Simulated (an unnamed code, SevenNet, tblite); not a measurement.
Elastic constant C33 of 1T (CdI2-type) HfS₂: levels of theory against measurement

Reference value: 39.4 GPa (measured, temperature not stated, no zero-point or thermal correction; as tabulated in Björkman et al. (2012), arXiv:1206.3542).

```
level (code)         value (GPa)  cell (Å³/atom)
-------------------  -----------  --------------
GFN1-xTB (tblite)           32.5           22.98
SevenNet-0                  8.01           24.91
LDA (unnamed code)                44.9           20.74
PBE (unnamed code)                 [?]           26.42
PBEsol (unnamed code)              [?]           22.15
PBE-D3(BJ) (unnamed code)         43.1           21.65
PBE-D4 (unnamed code)             34.2           22.13
```

**Question.** What belongs in the gaps?

**Answer.** 
- PBE (unnamed code), value (GPa): 1.96
- PBEsol (unnamed code), value (GPa): 17.9

Differences against the reference: GFN1-xTB -17.5 %, SevenNet-0 -80 %, LDA +14.0 %, PBE -95 %, PBEsol -55 %, PBE-D3(BJ) +9.4 %, PBE-D4 -13.2 %.

Leaving aside GFN1-xTB (doubt noted below), SevenNet-0 (doubt noted below): The reference's temperature isn't stated, so close values are not ranked against it. Off by more than 25 %, or 35 % on the side where a correction would as a rule narrow the miss (bounds picked here): PBE (-95 %), PBEsol (-55 %).

The reference isn't brought to a static lattice, while the calculations are for one, so the differences are not the levels' errors alone. A static lattice is as a rule stiffer than a warm one, by over a tenth in soft solids.  Density-functional levels without +SOC have no spin–orbit coupling. GFN1-xTB: the cell is shorter along c than any first-principles one here, perhaps another minimum in the same group. SevenNet-0: it was trained on PBE data without a dispersion term, and its layers are likewise widely spaced. GFN1-xTB: the method was fitted mainly to molecules. GFN1-xTB: the run uses a supercell at the zone centre in place of a k mesh. LDA: LDA has no dispersion term either, though it tends to give short spacings of layers, chains or molecules. PBE, PBEsol: the cell comes from a level without a dispersion term, which matters for the spacing of layers, chains or molecules. PBE-D3(BJ), PBE-D4: the dispersion coefficients are held fixed in the derivatives. Each level is taken at its own relaxed cell. The unnamed code's density-functional and Hartree–Fock values are scalar-relativistic unless marked +SOC, with PAW data made under PBE.

Machine-learned potentials (SevenNet-0) are trained on DFT data: a solid inside that data is no test of them.

Differences are worked out from the printed values.
